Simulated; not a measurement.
**AlH3 (triplet): one geometry, many settings at scale of all distances = 2.422**

Aim: run AlH3 (triplet) at one geometry under a spread of methods and options, and see what each costs and gives.

The runs use an electronic-structure code, Gaussian basis; the settings change from run to run.

19 further runs of the same task are left out: 14 that didn't finish, 5 set aside as unsound or not needed.

### Step 1. What is computed

The geometry derives from a PBE0/def2-TZVP stationary point (not a proven minimum). All distances are scaled together.

4 atoms, charge 0, spin multiplicity 3.

Atoms are counted from 1 here; the program's logs count them from 0.

No contacts short enough for the rule that draws bonds.

### Step 2. CISD/STO-3G

File in.yaml:

```yaml
crystal:
  periodic: [false, false, false]
  atoms:
    - {symbol: Al, position_ang: [0.000000, 0.180228, -0.231623]}
    - {symbol: H, position_ang: [0.000000, -3.323975, -1.826144]}
    - {symbol: H, position_ang: [1.018814, -0.750271, 4.013232]}
    - {symbol: H, position_ang: [-1.018814, -0.750271, 4.013232]}
basis:
  gaussian: {orbitals: STO-3G, point_charges: [{charge: -1.00, position_ang: [5.027, -0.543, 0.938]}]}
magnetization: {spin_polarized: false, initial_magnetization: 2}
correlation: {active_space: {ras: {orbitals: [2, 2, 3], electrons: 6, max_holes: 2, max_particles: 2}, fixed_orbitals: true}}
scf: {lower_state_search: full}
output: {forces: true}
```

Started as:

```bash
$ dft run in.yaml --threads 1 --pin off --events-out ev --progress --plain --max-ram 2393MiB
```

The log of the run:

```text
Functional definition: HF
  name "HF"
  cite "Fock, Z. Phys. 61, 126 (1930) doi:10.1007/BF01340294"
  parent pbe
  exchange = exact_x
  correlation = 0
118 factors; integrals over basis functions are off by at most 3.0e-5 eV
mean field evaluation 1: about -6534.7701 eV, gradient 5.6e0 eV
mean field evaluation 2: about -6534.7907 eV, gradient 5.6e0 eV
mean field evaluation 4: about -6534.8285 eV, gradient 3.3e0 eV
mean field evaluation 8: about -6520.1450 eV, gradient 6.1e0 eV
mean field evaluation 16: about -6534.9620 eV, gradient 5.5e-2 eV
mean field evaluation 32: about -6534.9588 eV, gradient 4.0e-1 eV
mean field evaluation 64: about -6534.8406 eV, gradient 2.1e0 eV
mean field evaluation 96: about -6534.9539 eV, gradient 4.2e-1 eV
mean field evaluation 128: about -6534.7949 eV, gradient 3.7e0 eV
mean field -6534.96216988 eV, -240.1554301867 hartree, gradient 3.1e-6 eV, S^2 2.000000; 13 other end points of the search recorded, 0 dependent functions left out
reference -6534.96216988 eV, -240.1554301867 hartree; 9, 7 occupied and 3, 5 virtual orbitals, 118 factors
state -6538.19259794 eV, -240.2741462281 hartree
the calculation of the forces begins
Total energy: -6538.19259794 eV, -240.2741462281 hartree
Atom 0 at     0.000000     0.180228    -0.231623 Å, force    -0.014862    -0.002360    -0.003409 eV/Å
Atom 1 at     0.000000    -3.323975    -1.826144 Å, force    -0.000141     0.002565     0.001560 eV/Å
Atom 2 at     1.018814    -0.750271     4.013232 Å, force    -1.113600    -0.008527     0.027346 eV/Å
Atom 3 at    -1.018814    -0.750271     4.013232 Å, force     1.153972     0.008579    -0.040067 eV/Å
Dipole moment:     0.094778    -0.051626     0.210312 e Å
```

It took 0.18 s on 1 thread of Arm Neoverse V1, shared host.

From the report: 463 determinants.

### Step 3. CISD/cc-pVDZ

File in.yaml:

```yaml
crystal:
  periodic: [false, false, false]
  atoms:
    - {symbol: Al, position_ang: [0.000000, 0.180228, -0.231623]}
    - {symbol: H, position_ang: [0.000000, -3.323975, -1.826144]}
    - {symbol: H, position_ang: [1.018814, -0.750271, 4.013232]}
    - {symbol: H, position_ang: [-1.018814, -0.750271, 4.013232]}
basis:
  gaussian: {orbitals: cc-pVDZ}
magnetization: {spin_polarized: false, initial_magnetization: 2}
correlation: {active_space: {ras: {orbitals: [2, 2, 24], electrons: 6, max_holes: 2, max_particles: 2}, fixed_orbitals: true}}
output: {forces: true}
```

The command is unchanged.

The log of the run, shortened:

```text
Functional definition: HF
  name "HF"
  cite "Fock, Z. Phys. 61, 126 (1930) doi:10.1007/BF01340294"
  parent pbe
[...]
314 factors; integrals over basis functions are off by at most 1.5e-3 eV
[...]
mean field -6620.46357036 eV, -243.2975486993 hartree, gradient 1.2e-6 eV, S^2 2.000000; 10 other end points of the search recorded, 0 dependent functions left out
reference -6620.46357036 eV, -243.2975486993 hartree; 9, 7 occupied and 24, 26 virtual orbitals, 314 factors
state -6623.29014641 eV, -243.4014234534 hartree
[...]
Total energy: -6623.29014641 eV, -243.4014234534 hartree
Atom 0 at     0.000000     0.180228    -0.231623 Å, force     0.000000    -0.053035    -0.010660 eV/Å
Atom 1 at     0.000000    -3.323975    -1.826144 Å, force    -0.000000     0.050096     0.022336 eV/Å
Atom 2 at     1.018814    -0.750271     4.013232 Å, force    -1.098014     0.001469    -0.005838 eV/Å
Atom 3 at    -1.018814    -0.750271     4.013232 Å, force     1.098014     0.001469    -0.005838 eV/Å
Dipole moment:     0.000000     0.049273     0.026149 e Å
```

It took 1.4 s on 1 thread of Arm Neoverse V1, shared host.

From the report: 11,676 determinants.

### Step 4. BCCD on UHF/cc-pVDZ

File in.yaml:

```yaml
crystal:
  periodic: [false, false, false]
  atoms:
    - {symbol: Al, position_ang: [0.000000, 0.180228, -0.231623]}
    - {symbol: H, position_ang: [0.000000, -3.323975, -1.826144]}
    - {symbol: H, position_ang: [1.018814, -0.750271, 4.013232]}
    - {symbol: H, position_ang: [-1.018814, -0.750271, 4.013232]}
basis:
  gaussian: {orbitals: cc-pVDZ}
magnetization: {spin_polarized: true, initial_magnetization: 2}
correlation: {method: bccd, electrons: all, diis_vectors: 12}
```

The command is unchanged.

The log of the run, shortened:

```text
Functional definition: HF
  name "HF"
  cite "Fock, Z. Phys. 61, 126 (1930) doi:10.1007/BF01340294"
  parent pbe
[...]
314 factors; integrals over basis functions are off by at most 1.5e-3 eV
[...]
mean field -6622.57710405 eV, -243.3752196298 hartree, gradient 2.0e-6 eV, S^2 2.925295; 39 other end points of the search recorded, 0 dependent functions left out
determinant -6622.57710405 eV, -243.3752196298 hartree, with singles and doubles -6624.05547462 eV, -243.4295487462 hartree
determinant -6622.55755487 eV, -243.3745012106 hartree, with singles and doubles -6624.03154274 eV, -243.4286692659 hartree
determinant -6622.50231671 eV, -243.3724712457 hartree, with singles and doubles -6623.98192297 eV, -243.4268457728 hartree
determinant -6622.25423033 eV, -243.3633542396 hartree, with singles and doubles -6623.68142375 eV, -243.4158026303 hartree
[...]
determinant -6622.57710405 eV, -243.3752196298 hartree, with singles and doubles -6624.34146216 eV, -243.4400585946 hartree
determinant -6622.55755487 eV, -243.3745012106 hartree, with singles and doubles -6624.31363874 eV, -243.4390361028 hartree
determinant -6622.50231671 eV, -243.3724712457 hartree, with singles and doubles -6624.27293277 eV, -243.4375401858 hartree
determinant -6620.21533472 eV, -243.2884262079 hartree, with singles and doubles -6624.31414338 eV, -243.4390546479 hartree
determinant -6620.18496284 eV, -243.2873100619 hartree, with singles and doubles -6624.27242658 eV, -243.4375215838 hartree
reference -6622.57710405 eV, -243.3752196298 hartree; 9, 7 occupied and 24, 26 virtual orbitals, 314 factors
second order -0.99006713 eV of doubles, -0.00000000 eV of singles
cycle   1  -2.86674647 eV  change    -1.1e0 eV  update   1.7e-1
[...]
cycle  47  -1.76570340 eV  change    1.3e-5 eV  update   6.8e-6
Total energy: -6624.34280745 eV, -243.4401080331 hartree
```

It took 29 s on 1 thread of Arm Neoverse V1, shared host.

From the report: ⟨S²⟩ of the determinant 2.925 (pure triplet: 2.00); correlation -1.7657 eV; largest double amplitude 0.48. The determinant is far from a pure spin state, so its energy mixes those of several spin states (harmless only where they are near-degenerate, as at dissociation).

### Step 5. CISDT/cc-pVDZ

in.yaml: that of step 4 with these lines changed.

```diff
@@ -8,4 +8,6 @@
 basis:
-  gaussian: {orbitals: cc-pVDZ}
-magnetization: {spin_polarized: true, initial_magnetization: 2}
-correlation: {method: bccd, electrons: all, diis_vectors: 12}
+  gaussian: {orbitals: cc-pVDZ, point_charges: [{charge: 1.00, position_ang: [5.065, 0.820, -0.814]}]}
+magnetization: {spin_polarized: false, initial_magnetization: 2}
+correlation: {active_space: {ras: {orbitals: [2, 2, 24], electrons: 6, max_holes: 3, max_particles: 3}, fixed_orbitals: true}}
+accuracy: high
+output: {forces: true}
```

The command is unchanged.

The log of the run, shortened:

```text
Functional definition: HF
  name "HF"
  cite "Fock, Z. Phys. 61, 126 (1930) doi:10.1007/BF01340294"
  parent pbe
[...]
581 factors; integrals over basis functions are off by at most 3.4e-9 eV
[...]
mean field -6620.42607978 eV, -243.2961709460 hartree, gradient 1.8e-8 eV, S^2 2.000000; 10 other end points of the search recorded, 0 dependent functions left out
reference -6620.42607978 eV, -243.2961709460 hartree; 9, 7 occupied and 24, 26 virtual orbitals, 581 factors
state -6624.12124505 eV, -243.4319657650 hartree
[...]
Total energy: -6624.12124505 eV, -243.4319657650 hartree
Atom 0 at     0.000000     0.180228    -0.231623 Å, force     0.135941     0.008661     0.004202 eV/Å
Atom 1 at     0.000000    -3.323975    -1.826144 Å, force     0.001203     0.005031     0.002136 eV/Å
Atom 2 at     1.018814    -0.750271     4.013232 Å, force    -1.636698     0.002026    -0.008176 eV/Å
Atom 3 at    -1.018814    -0.750271     4.013232 Å, force     1.638454     0.002822    -0.014046 eV/Å
Dipole moment:    -0.233739    -0.038550     0.033187 e Å
```

It took 6.5 s on 1 thread of Arm Neoverse V1, shared host.

From the report: 337,808 determinants.

### Step 6. CCSDTQ/6-31G

File in.yaml:

```yaml
crystal:
  periodic: [false, false, false]
  atoms:
    - {symbol: Al, position_ang: [0.000000, 0.180228, -0.231623]}
    - {symbol: H, position_ang: [0.000000, -3.323975, -1.826144]}
    - {symbol: H, position_ang: [1.018814, -0.750271, 4.013232]}
    - {symbol: H, position_ang: [-1.018814, -0.750271, 4.013232]}
basis:
  gaussian: {orbitals: 6-31G}
magnetization: {spin_polarized: false, initial_magnetization: 2}
hamiltonian: {xc: {name: PBE0}}
correlation: {method: ccsdtq, electrons: outside_noble_gas}
accuracy: high
```

The command is unchanged.

The log of the run, shortened:

```text
Functional definition: PBE0
  name "PBE0"
  cite "Adamo & Barone, J. Chem. Phys. 110, 6158 (1999) doi:10.1063/1.478522"
  cite "Perdew, Burke & Ernzerhof, Phys. Rev. Lett. 77, 3865 (1996) doi:10.1103/PhysRevLett.77.3865"
  parent pbe
[...]
384 factors; integrals over basis functions are off by at most 5.0e-9 eV
[...]
mean field -6631.81617566 eV, -243.7147492491 hartree, gradient 1.7e-8 eV, S^2 2.000000; 8 other end points of the search recorded, 0 dependent functions left out
[...]
unrestricted determinant -6621.65346940 eV, -243.3412766826 hartree, S^2 2.9588
5 core orbitals not correlated: weight in the atoms' cores, before any rotation towards them, 1.000 or more for the frozen orbitals, at most 0.000 for the correlated occupied ones
reference -6619.26027472 eV, -243.2533284002 hartree; 4, 2 occupied and 10, 12 virtual orbitals, 384 factors
second order -1.75285862 eV of doubles, -0.14314173 eV of singles
cycle   1  -2.34573521 eV  change   -7.9e-1 eV  update   1.6e-1
[...]
cycle  72  -3.83534165 eV  change   1.6e-10 eV  update  3.4e-10
WARN: these amplitudes may be one of several solutions (largest doubles amplitude 0.54, level shift 2.53 eV)
Total energy: -6623.09561637 eV, -243.3942746062 hartree
```

Run time: 26 s. Hardware: 1 thread of Arm Neoverse V1, shared host.

From the report: correlation -3.8353 eV; T1 0.134; largest double amplitude 0.54. The orbitals are Kohn-Sham ones, so correlation energy and T1 don't compare with those on Hartree-Fock orbitals. The report flags that the cluster equations may have other roots.

### Step 7. All runs side by side

 † marks a result that the program doubts.

```tsv
level	correlated	functions	energy (eV)	time
CISD/STO-3G (beside a point charge)	outside noble gas	12	-6538.1926	0.18 s
CISD/cc-pVDZ	valence	33	-6623.2901	1.4 s
BCCD on UHF/cc-pVDZ	all	33	-6624.3428	29 s
CISDT/cc-pVDZ (beside a point charge)	outside noble gas	33	-6624.1212	6.5 s
CCSDTQ/6-31G (on PBE0 orbitals) †	outside noble gas	19	-6623.0956	26 s
```

### Step 8. Results

| quantity | value |
| --- | --- |
| runs | 5 |
| quickest | CISD/STO-3G (beside a point charge), 0.18 s |
| slowest | BCCD on UHF/cc-pVDZ, 29 s |

In words: Total energies in different bases, with other cores or another treatment of relativity can't be set against each other. BCCD on UHF/cc-pVDZ took 161 times as long as CISD/STO-3G (beside a point charge); the jobs differ in more than the method.
